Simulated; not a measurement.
# C2H3ClO: a ladder of functionals and wavefunction methods

How much do the methods differ for C2H3ClO? The plan is to run it at one geometry with functionals of several rungs and with coupled cluster. The yardstick is the atomisation energy at the CCSD(T) limit.

Computed with an electronic-structure code, Gaussian basis. Level: functionals in def2-TZVPP, the program's frozen cores in correlated methods.

Levels to be run: LDA (SPW92), PBE-D4, revPBE-D4, BLYP-D4, r2SCAN-D4, B97M-V, PBE0-D4, B3LYP-D4, r2SCANh-D4, r2SCAN0-D4, HSE06-D4, BHLYP-D4, CAM-B3LYP-D4, LC-ωPBE, ωB97X-V, ωB97M-V, B2PLYP, PBE-QIDH; CCSD(T)/def2-SVP; CCSD(T)/def2-TZVPP; MP2/def2-QZVPP; extrapolation to the limit; RPA on PBE.

### Step 1. The relaxed structure

All runs share one geometry, relaxed beforehand with PBE0-D4 in a triple-zeta def2 set.

SMILES `CC(=O)Cl`, 7 atoms, charge 0, spin multiplicity 1.

Atoms are counted from 1 here; the program's logs count them from 0.

Bond lengths: C1–C2 1.491 Å, C1–H5 1.089 Å, C1–H6 1.091 Å, C1–H7 1.091 Å, C2–O3 1.179 Å, C2–Cl4 1.794 Å. Angles: C2–C1–H5 109.4°, C2–C1–H6 109.4°, C2–C1–H7 109.4°, H5–C1–H6 110.6°, H5–C1–H7 110.6°, H6–C1–H7 107.3°, C1–C2–O3 127.8°, C1–C2–Cl4 111.8°, O3–C2–Cl4 120.4°.

### Step 2. LDA

This LDA is Slater exchange with PW92 correlation.

Input file in.yaml:

```yaml
crystal:
  periodic: [false, false, false]
  atoms:
    - {symbol: C, position_ang: [0.144707, 0.666771, 0.108718]}
    - {symbol: C, position_ang: [0.017291, -0.815932, 0.021548]}
    - {symbol: O, position_ang: [0.681655, -1.630900, 0.554888]}
    - {symbol: Cl, position_ang: [-1.337211, -1.306827, -1.046886]}
    - {symbol: H, position_ang: [0.973201, 0.921270, 0.767532]}
    - {symbol: H, position_ang: [-0.788502, 1.089998, 0.483902]}
    - {symbol: H, position_ang: [0.308868, 1.075619, -0.889701]}
basis:
  gaussian: {orbitals: def2-TZVPP}
hamiltonian: {xc: lda}
output: {orbitals: {seedname: orbitals}}
```

The run is started by

```
$ dft run in.yaml --threads 4 --pin off --events-out ev --progress --plain --max-ram 10444MiB
```

The runs that follow: PBE-D4 (GGA); revPBE-D4 (GGA); BLYP-D4 (GGA); r2SCAN-D4 (meta-GGA); B97M-V (meta-GGA); PBE0-D4 (hybrid); B3LYP-D4 (hybrid); r2SCANh-D4 (hybrid); r2SCAN0-D4 (hybrid); HSE06-D4 (hybrid); BHLYP-D4 (hybrid); CAM-B3LYP-D4 (range-separated); LC-ωPBE (range-separated); ωB97X-V (range-separated); ωB97M-V (range-separated); B2PLYP (double hybrid); PBE-QIDH (double hybrid); CCSD(T) in def2-SVP; CCSD(T) in def2-TZVPP; MP2 in def2-QZVPP; RPA on PBE orbitals.

Before running them: what should the planned runs give, taken together? Wanted: atomisation energy, CCSD(T)/CBS; farthest beyond LDA; mean size of error, GGA; mean size of error, meta-GGA; mean size of error, hybrid; mean size of error, range-separated; mean size of error, double hybrid; gap, smallest and largest; T1 diagnostic.

As calculated:

| quantity | value |
| --- | --- |
| atomisation energy, CCSD(T)/CBS | 2791.1 kJ/mol |
| functionals within 14.0 kJ/mol (0.5 %) | B3LYP-D4, r2SCANh-D4, CAM-B3LYP-D4, LC-ωPBE, ωB97X-V, PBE-QIDH |
| farthest beyond LDA | BHLYP-D4 (-120.3 kJ/mol) |
| mean size of error, GGA | 60.8 kJ/mol |
| mean size of error, meta-GGA | 27.0 kJ/mol |
| mean size of error, hybrid | 38.5 kJ/mol |
| mean size of error, range-separated | 9.0 kJ/mol |
| mean size of error, double hybrid | 12.3 kJ/mol |
| gap, smallest and largest | 4.82 eV (LDA (SPW92)), 12.73 eV (LC-ωPBE) |
| T1 diagnostic | 0.0142 |
| triples share of the correlation energy | 4.3 % |

What this shows: LDA overbinds by 488.3 kJ/mol (17 %). PBE-D4 is off by +119.3 kJ/mol. Double hybrids carry the basis error of their MP2 part in triple zeta, and no dispersion term here, so their miss is partly the set-up's. The rungs range-separated, double hybrid miss on average by less than the doubt on the reference (14.0 kJ/mol), so they tie; GGA functionals have the largest mean beyond LDA (60.8 kJ/mol). The reference freezes the cores and leaves out relativity and excitations past (T), so misses under about 14.0 kJ/mol can't be ranked. Hartree-Fock recovers 70 % of the binding; the rest is correlation. CCSD(T) in def2-SVP is off by -132.3 kJ/mol, more than most functionals: a good method in a small basis is no reference. Orbital gaps span 4.8 to 12.7 eV; exact exchange widens them. Against the measured enthalpy of formation, CCSD(T)/CBS is off by +4.4 kJ/mol and PBE-D4 by -114.9 kJ/mol. Left out at every level are anharmonicity, which would lower the calculated values a little, and the spin-orbit lowering of the C, O, Cl atoms, which would raise them by several kJ/mol an atom or more for Cl, Br and I; core-valence correlation, missing in the reference, would lower it.

**Sources of the measured values.**

Active Thermochemical Tables 1.112 reports, for the gas of C2H3ClO at 298.15 K: enthalpy of formation -241.46 ± 0.34 kJ/mol.

Time and hardware: 23 of the runs behind this (inputs of 7 atoms) took 0.65 to 40 s of wall time each (median 2.2 s), on 4 threads of Arm Neoverse V1. For example: BLYP-D4/def2-TZVPP single point, 1 s; LC-wPBE/def2-TZVPP single point, 1.2 s; CAM-B3LYP-D4/def2-TZVPP single point, 1.5 s; r2SCAN0-D4/def2-TZVPP single point, 2.3 s; wB97M-V/def2-TZVPP single point, 4.6 s; PBE0-D4/def2-TZVP vibrational analysis, 40 s. This isn't a like-for-like benchmark. The hosts were shared with other jobs. The program was a development build.
